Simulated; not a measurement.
# BSiH₃+ (doublet): correlated methods under varied settings

What do other methods and options give for BSiH₃+ (doublet) at this geometry, and how long do they take?

The runs use an electronic-structure code, Gaussian basis; the settings change from run to run.

23 further runs of the same task are left out: 3 for a known fault of the program, 7 that didn't finish, 13 set aside as unsound or not needed.

## 1. The geometry

The geometry is a PBE0/def2-TZVP stationary point (not a proven minimum) of the parent state, kept for this charge and spin.

5 atoms, charge 1, spin multiplicity 2.

Atoms are counted from 1 here; the program's logs count them from 0.

Bond lengths: Si1–B2 1.937 Å, Si1–H3 1.498 Å, B2–H4 1.198 Å, B2–H5 1.192 Å. Angles: B2–Si1–H3 122.8°, Si1–B2–H4 117.0°, Si1–B2–H5 121.4°, H4–B2–H5 121.6°.

## 2. BCCD(T) on UHF/STO-3G

File in.yaml:

```yaml
crystal:
  periodic: [false, false, false]
  atoms:
    - {symbol: Si, position_ang: [0.000000, -0.085926, 0.595821]}
    - {symbol: B, position_ang: [0.000000, 0.089951, -1.333031]}
    - {symbol: H, position_ang: [0.000000, 1.095005, 1.517690]}
    - {symbol: H, position_ang: [0.000000, 1.201588, -1.778382]}
    - {symbol: H, position_ang: [0.000000, -0.867120, -2.043536]}
basis:
  gaussian: {orbitals: STO-3G}
total_charge: 1
magnetization: {spin_polarized: true, initial_magnetization: 1}
correlation: {method: bccd_t, electrons: outside_noble_gas}
scf: {lower_state_search: off}
output: {forces: true}
```

Command:

```
$ dft run in.yaml --threads 1 --pin off --events-out ev --progress --plain --max-ram 2393MiB
```

The log of the run:

```text
Functional definition: HF
  name "HF"
  cite "Fock, Z. Phys. 61, 126 (1930) doi:10.1007/BF01340294"
  parent pbe
  exchange = exact_x
  correlation = 0
these checks for a lower state are left out or cut short: starts, cluster_reference, orbital_swaps, neighbouring_geometries, increment
196 factors; integrals over basis functions are off by at most 7.0e-5 eV
mean field evaluation 1: about -8473.0740 eV, gradient 8.8e0 eV
mean field evaluation 2: about -8473.0788 eV, gradient 8.8e0 eV
mean field evaluation 4: about -8473.9981 eV, gradient 6.2e-1 eV
mean field evaluation 8: about -8474.0081 eV, gradient 5.9e-3 eV
mean field -8474.00811375 eV, -311.4140542914 hartree, gradient 7.7e-6 eV, S^2 0.750948; 0 other end points of the search recorded, 0 dependent functions left out
6 core orbitals not correlated: weight in the atoms' cores, before any rotation towards them, 0.999 or more for the frozen orbitals, at most 0.000 for the correlated occupied ones
reference -8474.00811375 eV, -311.4140542914 hartree; 5, 4 occupied and 6, 7 virtual orbitals, 196 factors
second order -1.47298234 eV of doubles, -0.00000000 eV of singles
cycle   1  -1.92193438 eV  change   -4.5e-1 eV  update   5.5e-2
cycle   2  -2.16148367 eV  change   -2.4e-1 eV  update   2.2e-2
cycle   3  -2.16815045 eV  change   -6.7e-3 eV  update   5.0e-3
cycle   4  -2.16913499 eV  change   -9.8e-4 eV  update   1.6e-3
cycle   5  -2.16885127 eV  change    2.8e-4 eV  update   6.8e-4
cycle   6  -2.16853569 eV  change    3.2e-4 eV  update   2.6e-4
cycle   7  -2.16869532 eV  change   -1.6e-4 eV  update   9.8e-5
cycle   8  -2.16871745 eV  change   -2.2e-5 eV  update   4.4e-5
cycle   9  -2.16868304 eV  change    3.4e-5 eV  update   1.7e-5
cycle  10  -2.16869444 eV  change   -1.1e-5 eV  update   5.7e-6
cycle  11  -2.16869669 eV  change   -2.3e-6 eV  update   2.2e-6
cycle  12  -2.16869602 eV  change    6.7e-7 eV  update   8.4e-7
cycle  13  -2.16869513 eV  change    8.9e-7 eV  update   3.1e-7
perturbative correction -0.02099976 eV, -0.0007717271 hartree
the calculation of the forces begins
Total energy: -8476.19780865 eV, -311.4945240947 hartree
Atom 0 at     0.000000    -0.085926     0.595821 Å, force    -0.000000    -0.188017     2.812992 eV/Å
Atom 1 at     0.000000     0.089951    -1.333031 Å, force     0.000000     0.529264    -2.713243 eV/Å
Atom 2 at     0.000000     1.095005     1.517690 Å, force     0.000000    -0.224328    -0.380575 eV/Å
Atom 3 at     0.000000     1.201588    -1.778382 Å, force    -0.000000    -0.249319     0.077737 eV/Å
Atom 4 at     0.000000    -0.867120    -2.043536 Å, force    -0.000000     0.132399     0.203090 eV/Å
Dipole moment:    -0.000000    -0.072448     0.350462 e Å
Checks for a lower state left out: starts, cluster_reference, orbital_swaps, neighbouring_geometries, increment
```

Wall time 0.3 s (1 thread of Arm Neoverse V2, shared host).

From the report: ⟨S²⟩ of the determinant 0.751 (pure doublet: 0.75); correlation -2.1897 eV; largest double amplitude 0.05.

## 3. NEVPT4(SD)(1,3)/STO-3G

in.yaml: that of step 2 with these lines changed.

```diff
@@ -11,5 +11,3 @@
 total_charge: 1
-magnetization: {spin_polarized: true, initial_magnetization: 1}
-correlation: {method: bccd_t, electrons: outside_noble_gas}
-scf: {lower_state_search: off}
-output: {forces: true}
+magnetization: {spin_polarized: false, initial_magnetization: 1}
+correlation: {method: fic_nevpt4_sd, electrons: all, active_space: {window: {electrons: 1, orbitals: 3}}}
```

The command is unchanged.

The log of the run:

```text
Functional definition: HF
  name "HF"
  cite "Fock, Z. Phys. 61, 126 (1930) doi:10.1007/BF01340294"
  parent pbe
  exchange = exact_x
  correlation = 0
196 factors; integrals over basis functions are off by at most 7.0e-5 eV
mean field evaluation 1: about -8473.0900 eV, gradient 1.1e1 eV
mean field evaluation 2: about -8473.0947 eV, gradient 1.1e1 eV
mean field evaluation 4: about -8473.9994 eV, gradient 4.5e-1 eV
mean field evaluation 8: about -8474.0006 eV, gradient 1.6e-6 eV
mean field evaluation 16: about -8470.2062 eV, gradient 8.3e0 eV
mean field evaluation 32: about -8472.6388 eV, gradient 5.5e-5 eV
mean field -8474.00055943 eV, -311.4137766750 hartree, gradient 9.5e-6 eV, S^2 0.750000; 5 other end points of the search recorded, 0 dependent functions left out
reference -8474.00055943 eV, -311.4137766750 hartree; 11, 10 occupied and 6, 7 virtual orbitals, 196 factors
state -8474.00055943 eV, -311.4137766750 hartree
state -8474.00055943 eV, -311.4137766750 hartree; corrected -8476.17898944 eV, -311.4938325014 hartree
WARN: 2 active orbitals are nearly empty or full. The corrections depend on them more than the energy does, and are more stable in an active space without them
Total energy: -8476.17898944 eV, -311.4938325014 hartree
```

Run time: 0.27 s. Hardware: 1 thread of Arm Neoverse V2, shared host.

From the report: 1 determinant; active occupations 1.00, 0.00, 0.00. The report marks this result as in doubt.

## 4. MRCISD+Q(relaxed)(3,7)/6-31G

in.yaml: that of step 3 with these lines changed.

```diff
@@ -9,5 +9,5 @@
 basis:
-  gaussian: {orbitals: STO-3G}
+  gaussian: {orbitals: 6-31G}
 total_charge: 1
 magnetization: {spin_polarized: false, initial_magnetization: 1}
-correlation: {method: fic_nevpt4_sd, electrons: all, active_space: {window: {electrons: 1, orbitals: 3}}}
+correlation: {method: fic_mrcisd_q_relaxed, electrons: outside_noble_gas, active_space: {window: {electrons: 3, orbitals: 7}}}
```

The command is unchanged.

The log of the run:

```text
Functional definition: HF
  name "HF"
  cite "Fock, Z. Phys. 61, 126 (1930) doi:10.1007/BF01340294"
  parent pbe
  exchange = exact_x
  correlation = 0
362 factors; integrals over basis functions are off by at most 2.5e-4 eV
mean field evaluation 1: about -8566.4568 eV, gradient 1.8e1 eV
mean field evaluation 2: about -8566.4554 eV, gradient 1.8e1 eV
mean field evaluation 4: about -8568.5779 eV, gradient 2.1e0 eV
mean field evaluation 8: about -8568.6703 eV, gradient 9.7e-4 eV
mean field evaluation 16: about -8569.4697 eV, gradient 2.3e-1 eV
mean field evaluation 32: about -8569.4692 eV, gradient 1.9e-1 eV
mean field -8569.46989544 eV, -314.9222100622 hartree, gradient 1.0e-6 eV, S^2 0.750000; 7 other end points of the search recorded, 0 dependent functions left out
reference -8569.46989544 eV, -314.9222100622 hartree; 11, 10 occupied and 17, 18 virtual orbitals, 362 factors
state -8570.07460631 eV, -314.9444327768 hartree
contracted CI cycle   1: correlation 0.00000000 eV, 0.0000000000 hartree, residual 1.01e1 eV
contracted CI cycle   2: correlation -2.04316723 eV, -0.0750850107 hartree, residual 1.71e0 eV
contracted CI cycle   3: correlation -2.11932830 eV, -0.0778838786 hartree, residual 5.27e-1 eV
contracted CI cycle   4: correlation -2.12653528 eV, -0.0781487302 hartree, residual 2.03e-1 eV
contracted CI cycle   5: correlation -2.12760437 eV, -0.0781880183 hartree, residual 8.83e-2 eV
contracted CI cycle   6: correlation -2.12781321 eV, -0.0781956933 hartree, residual 4.03e-2 eV
contracted CI cycle   7: correlation -2.12785400 eV, -0.0781971921 hartree, residual 1.76e-2 eV
contracted CI cycle   8: correlation -2.12786190 eV, -0.0781974826 hartree, residual 6.88e-3 eV
contracted CI cycle   9: correlation -2.12786319 eV, -0.0781975299 hartree, residual 3.11e-3 eV
contracted CI cycle  10: correlation -2.12786339 eV, -0.0781975373 hartree, residual 1.53e-3 eV
contracted CI cycle  11: correlation -2.12786345 eV, -0.0781975395 hartree, residual 6.25e-4 eV
state -8570.07460631 eV, -314.9444327768 hartree; corrected -8572.31585766 eV, -315.0267972447 hartree
Total energy: -8572.31585766 eV, -315.0267972447 hartree
```

Wall time 1.8 s (1 thread of Arm Neoverse V2, shared host).

From the report: 96 determinants; active occupations 1.97, 1.00, 0.02, 0.01, 0.00, 0.00, 0.00.

## 5. CCSD(T) on ROHF/def2-SVP

in.yaml: that of step 4 with these lines changed.

```diff
@@ -9,5 +9,7 @@
 basis:
-  gaussian: {orbitals: 6-31G}
+  gaussian: {orbitals: def2-SVP, fitting: {mean_field: def2-universal-jkfit}}
 total_charge: 1
 magnetization: {spin_polarized: false, initial_magnetization: 1}
-correlation: {method: fic_mrcisd_q_relaxed, electrons: outside_noble_gas, active_space: {window: {electrons: 3, orbitals: 7}}}
+correlation: {method: ccsd_t, electrons: outside_noble_gas, diis_vectors: 4}
+scf: {omitted_lower_state_checks: [cluster_reference]}
+output: {forces: true}
```

Same command.

The log of the run:

```text
Functional definition: HF
  name "HF"
  cite "Fock, Z. Phys. 61, 126 (1930) doi:10.1007/BF01340294"
  parent pbe
  exchange = exact_x
  correlation = 0
these checks for a lower state are left out or cut short: cluster_reference
257 factors; integrals over basis functions are off by at most 3.6e-1 eV
mean field evaluation 1: about -8563.9593 eV, gradient 2.1e1 eV
mean field evaluation 2: about -8566.1086 eV, gradient 1.2e1 eV
mean field evaluation 4: about -8566.8310 eV, gradient 7.1e-1 eV
mean field evaluation 8: about -8566.8436 eV, gradient 1.8e-6 eV
mean field evaluation 16: about -8567.7934 eV, gradient 1.0e-6 eV
mean field -8567.79336395 eV, -314.8605986662 hartree, gradient 8.8e-7 eV, S^2 0.750000; 6 other end points of the search recorded, 0 dependent functions left out
6 core orbitals not correlated: weight in the atoms' cores, before any rotation towards them, 1.000 or more for the frozen orbitals, at most 0.000 for the correlated occupied ones
reference -8567.79336395 eV, -314.8605986662 hartree; 5, 4 occupied and 36, 37 virtual orbitals, 257 factors
second order -3.63446898 eV of doubles, -0.02833245 eV of singles
cycle   1  -4.36585532 eV  change   -7.0e-1 eV  update   6.2e-2
cycle   2  -4.62873766 eV  change   -2.6e-1 eV  update   2.5e-2
cycle   3  -4.64434658 eV  change   -1.6e-2 eV  update   8.6e-3
cycle   4  -4.64472584 eV  change   -3.8e-4 eV  update   3.2e-3
cycle   5  -4.64491992 eV  change   -1.9e-4 eV  update   1.4e-3
cycle   6  -4.64496377 eV  change   -4.4e-5 eV  update   5.1e-4
cycle   7  -4.64501766 eV  change   -5.4e-5 eV  update   2.5e-4
cycle   8  -4.64500996 eV  change    7.7e-6 eV  update   1.2e-4
cycle   9  -4.64502244 eV  change   -1.2e-5 eV  update   5.8e-5
cycle  10  -4.64502110 eV  change    1.3e-6 eV  update   2.5e-5
cycle  11  -4.64502182 eV  change   -7.2e-7 eV  update   1.1e-5
cycle  12  -4.64502163 eV  change    1.8e-7 eV  update   5.5e-6
cycle  13  -4.64502221 eV  change   -5.8e-7 eV  update   2.4e-6
cycle  14  -4.64502293 eV  change   -7.2e-7 eV  update   1.2e-6
cycle  15  -4.64502334 eV  change   -4.1e-7 eV  update   5.7e-7
cycle  16  -4.64502343 eV  change   -9.1e-8 eV  update   2.9e-7
perturbative correction -0.10151243 eV, -0.0037305131 hartree
the calculation of the forces begins
mean field evaluation 32: about -8567.7934 eV, gradient 8.8e-7 eV
Total energy: -8572.53989981 eV, -315.0350306418 hartree
Atom 0 at     0.000000    -0.085926     0.595821 Å, force    -0.000000    -0.097015     2.516716 eV/Å
Atom 1 at     0.000000     0.089951    -1.333031 Å, force     0.000000     0.227522    -2.471732 eV/Å
Atom 2 at     0.000000     1.095005     1.517690 Å, force     0.000000    -0.134259    -0.103751 eV/Å
Atom 3 at     0.000000     1.201588    -1.778382 Å, force    -0.000000     0.134611     0.032058 eV/Å
Atom 4 at     0.000000    -0.867120    -2.043536 Å, force    -0.000000    -0.130859     0.026708 eV/Å
Dipole moment:     0.000000     0.007072     0.169478 e Å
Checks for a lower state left out: cluster_reference
```

Run time: 1.8 s. Hardware: 1 thread of Arm Neoverse V2, shared host.

From the report: correlation -4.7465 eV; T1 0.018; largest double amplitude 0.05.

## 6. CASSCF(3,4)/cc-pVDZ

File in.yaml:

```yaml
crystal:
  periodic: [false, false, false]
  atoms:
    - {symbol: Si, position_ang: [0.000000, -0.085926, 0.595821]}
    - {symbol: B, position_ang: [0.000000, 0.089951, -1.333031]}
    - {symbol: H, position_ang: [0.000000, 1.095005, 1.517690]}
    - {symbol: H, position_ang: [0.000000, 1.201588, -1.778382]}
    - {symbol: H, position_ang: [0.000000, -0.867120, -2.043536]}
basis:
  gaussian: {orbitals: cc-pVDZ}
total_charge: 1
magnetization: {spin_polarized: false, initial_magnetization: 1}
correlation: {active_space: {window: {electrons: 3, orbitals: 4}, states: [{multiplicity: 2, weights: [0.5, 1, 1, 1]}, {multiplicity: 4, weights: [1]}], root: 0}}
```

The command is unchanged.

The log of the run:

```text
Functional definition: HF
  name "HF"
  cite "Fock, Z. Phys. 61, 126 (1930) doi:10.1007/BF01340294"
  parent pbe
  exchange = exact_x
  correlation = 0
884 factors; integrals over basis functions are off by at most 2.0e-7 eV
mean field evaluation 1: about -8567.1945 eV, gradient 2.1e1 eV
mean field evaluation 2: about -8567.2477 eV, gradient 2.1e1 eV
mean field evaluation 4: about -8569.8866 eV, gradient 2.3e0 eV
mean field evaluation 8: about -8569.9767 eV, gradient 3.4e-1 eV
mean field evaluation 16: about -8570.0571 eV, gradient 6.9e-1 eV
mean field evaluation 32: about -8569.9709 eV, gradient 9.6e-1 eV
mean field -8570.92155756 eV, -314.9755576609 hartree, gradient 5.1e-6 eV, S^2 0.750000; 6 other end points of the search recorded, 0 dependent functions left out
reference -8570.92155756 eV, -314.9755576609 hartree; 11, 10 occupied and 36, 37 virtual orbitals, 884 factors
state -8570.87565338 eV, -314.9738707134 hartree
state -8570.26465708 eV, -314.9514170138 hartree
state -8566.96475739 eV, -314.8301479367 hartree
state -8566.16844149 eV, -314.8008838672 hartree
state -8568.34121038 eV, -314.8807316511 hartree
Total energy: -8570.87565338 eV, -314.9738707134 hartree
```

It took 2.1 s on 1 thread of Arm Neoverse V2, shared host.

From the report: 24 determinants; active occupations (of the averaged states) 1.36, 0.89, 0.68, 0.07.

## 7. CISD/def2-SVPD

in.yaml: that of step 6 with these lines changed.

```diff
@@ -9,5 +9,7 @@
 basis:
-  gaussian: {orbitals: cc-pVDZ}
+  gaussian: {orbitals: def2-SVPD}
 total_charge: 1
 magnetization: {spin_polarized: false, initial_magnetization: 1}
-correlation: {active_space: {window: {electrons: 3, orbitals: 4}, states: [{multiplicity: 2, weights: [0.5, 1, 1, 1]}, {multiplicity: 4, weights: [1]}], root: 0}}
+correlation: {active_space: {ras: {orbitals: [4, 1, 57], electrons: 9, max_holes: 2, max_particles: 2}, fixed_orbitals: true}}
+scf: {lower_state_search: light}
+output: {forces: true}
```

Launched as before.

The log of the run:

```text
Functional definition: HF
  name "HF"
  cite "Fock, Z. Phys. 61, 126 (1930) doi:10.1007/BF01340294"
  parent pbe
  exchange = exact_x
  correlation = 0
668 factors; integrals over basis functions are off by at most 1.2e-3 eV
mean field evaluation 1: about -8563.9985 eV, gradient 2.2e1 eV
mean field evaluation 2: about -8564.0045 eV, gradient 2.2e1 eV
mean field evaluation 4: about -8566.8169 eV, gradient 2.4e0 eV
mean field evaluation 8: about -8566.9076 eV, gradient 3.5e-1 eV
mean field evaluation 16: about -8566.9912 eV, gradient 6.9e-1 eV
mean field evaluation 32: about -8566.9005 eV, gradient 1.0e0 eV
mean field -8567.88212123 eV, -314.8638604360 hartree, gradient 1.0e-6 eV, S^2 0.750000; 6 other end points of the search recorded, 0 dependent functions left out
reference -8567.88212123 eV, -314.8638604360 hartree; 11, 10 occupied and 57, 58 virtual orbitals, 668 factors
state -8572.37110038 eV, -315.0288273771 hartree
the calculation of the forces begins
Total energy: -8572.37110038 eV, -315.0288273771 hartree
Atom 0 at     0.000000    -0.085926     0.595821 Å, force     0.000000    -0.044891     2.570923 eV/Å
Atom 1 at     0.000000     0.089951    -1.333031 Å, force    -0.000000     0.273832    -2.598172 eV/Å
Atom 2 at     0.000000     1.095005     1.517690 Å, force    -0.000000    -0.194505    -0.160701 eV/Å
Atom 3 at     0.000000     1.201588    -1.778382 Å, force     0.000000     0.001099     0.085682 eV/Å
Atom 4 at     0.000000    -0.867120    -2.043536 Å, force     0.000000    -0.035535     0.102268 eV/Å
Dipole moment:    -0.000000    -0.006900     0.192826 e Å
```

Run time: 6.5 s. Hardware: 1 thread of Arm Neoverse V2, shared host; peak memory 0.64 GiB.

From the report: 77,948 determinants.

## 8. BCCD on UHF/STO-3G

File in.yaml:

```yaml
crystal:
  periodic: [false, false, false]
  atoms:
    - {symbol: Si, position_ang: [0.000000, -0.085926, 0.595821]}
    - {symbol: B, position_ang: [0.000000, 0.089951, -1.333031]}
    - {symbol: H, position_ang: [0.000000, 1.095005, 1.517690]}
    - {symbol: H, position_ang: [0.000000, 1.201588, -1.778382]}
    - {symbol: H, position_ang: [0.000000, -0.867120, -2.043536]}
basis:
  gaussian: {orbitals: STO-3G}
total_charge: 1
magnetization: {spin_polarized: true, initial_magnetization: 1}
hamiltonian: {pseudopotentials: {relativity: none}}
correlation: {method: bccd, electrons: valence}
output: {forces: true}
```

Launched as before.

The log of the run:

```text
Functional definition: HF
  name "HF"
  cite "Fock, Z. Phys. 61, 126 (1930) doi:10.1007/BF01340294"
  parent pbe
  exchange = exact_x
  correlation = 0
196 factors; integrals over basis functions are off by at most 7.0e-5 eV
mean field evaluation 1: about -8473.0740 eV, gradient 8.8e0 eV
mean field evaluation 2: about -8473.0788 eV, gradient 8.8e0 eV
mean field evaluation 4: about -8473.9981 eV, gradient 6.2e-1 eV
mean field evaluation 8: about -8474.0081 eV, gradient 5.9e-3 eV
mean field evaluation 16: about -8474.0104 eV, gradient 2.0e-2 eV
mean field evaluation 32: about -8473.9024 eV, gradient 1.0e0 eV
mean field evaluation 64: about -8472.7284 eV, gradient 9.2e-2 eV
mean field evaluation 96: about -8474.0090 eV, gradient 6.4e-2 eV
mean field -8474.00811375 eV, -311.4140542914 hartree, gradient 7.7e-6 eV, S^2 0.750948; 5 other end points of the search recorded, 0 dependent functions left out
determinant -8474.00811375 eV, -311.4140542914 hartree, with singles and doubles -8476.17725932 eV, -311.4937689209 hartree
determinant -8472.72700469 eV, -311.3669744019 hartree, with singles and doubles -8475.29316910 eV, -311.4612792043 hartree
6 core orbitals not correlated: weight in the atoms' cores, before any rotation towards them, 0.999 or more for the frozen orbitals, at most 0.000 for the correlated occupied ones
reference -8474.00811375 eV, -311.4140542914 hartree; 5, 4 occupied and 6, 7 virtual orbitals, 196 factors
second order -1.47298234 eV of doubles, -0.00000000 eV of singles
cycle   1  -2.16905948 eV  change    8.6e-5 eV  update   9.2e-4
cycle   2  -2.16875102 eV  change    3.1e-4 eV  update   3.1e-4
cycle   3  -2.16862208 eV  change    1.3e-4 eV  update   1.6e-4
cycle   4  -2.16865718 eV  change   -3.5e-5 eV  update   6.2e-5
cycle   5  -2.16868921 eV  change   -3.2e-5 eV  update   2.4e-5
cycle   6  -2.16869871 eV  change   -9.5e-6 eV  update   9.2e-6
cycle   7  -2.16869751 eV  change    1.2e-6 eV  update   3.6e-6
cycle   8  -2.16869570 eV  change    1.8e-6 eV  update   1.2e-6
cycle   9  -2.16869524 eV  change    4.7e-7 eV  update   3.9e-7
the calculation of the forces begins
Total energy: -8476.17680899 eV, -311.4937523713 hartree
Atom 0 at     0.000000    -0.085926     0.595821 Å, force     0.000000    -0.173855     2.814979 eV/Å
Atom 1 at     0.000000     0.089951    -1.333031 Å, force    -0.000000     0.533866    -2.713288 eV/Å
Atom 2 at     0.000000     1.095005     1.517690 Å, force    -0.000000    -0.239035    -0.393042 eV/Å
Atom 3 at     0.000000     1.201588    -1.778382 Å, force    -0.000000    -0.261068     0.081656 eV/Å
Atom 4 at     0.000000    -0.867120    -2.043536 Å, force    -0.000000     0.140093     0.209696 eV/Å
Dipole moment:    -0.000000    -0.072611     0.351041 e Å
```

It took 0.33 s on 1 thread of Arm Neoverse V2, shared host.

From the report: ⟨S²⟩ of the determinant 0.751 (pure doublet: 0.75); correlation -2.1687 eV; largest double amplitude 0.05.

(Part 1 of 2 ends here.)
